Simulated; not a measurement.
In PBE (plane waves, PAW), Ga2Se3 in the monoclinic phase (Cc; Pearson symbol mS20) relaxes to a = 6.805 Å, b = 11.983 Å, c = 6.767 Å, β = 108.6°. Ga on 4a has 4 nearest neighbours from 2.38 Å (tetrahedral); Ga on 4a has 4 nearest neighbours from 2.37 Å (tetrahedral); Se on 4a has 3 nearest neighbours from 2.49 Å (trigonal pyramidal); Se on 4a has 2 nearest neighbours from 2.37 Å (bent). Against the elements it lies at -0.59 eV/atom, with no fitted shifts.

The Kohn–Sham gap is 1.04 eV (direct). The valence maximum lies at Γ and the conduction minimum at Γ.

Measured, for comparison: gap (eV) 2.05 [compiled measured gap; temperature not stated; as given in Manish Kothakonda, Aaron D. Kaplan, Eric B. Isaacs et al., ACS Materials Au (2022), arXiv:2208.02841] against 1.04 (no spin–orbit coupling). The calculation is for a static lattice.

The first step of the workflow began from a Materials Project structure, measured or hypothetical; the Crystallography Open Database files this formula in space group No. 9, but the cells were not matched. Whether it is the stable phase at ambient conditions was not checked. The cell was relaxed with PBE under the symmetry of its start; whether a distortion lowers the energy is not shown. The references are the lowest solids computed at this level, not always the standard phases. Spin–orbit coupling is left out wherever it is not named.

Potentials: the earlier of the program's two PAW sets.
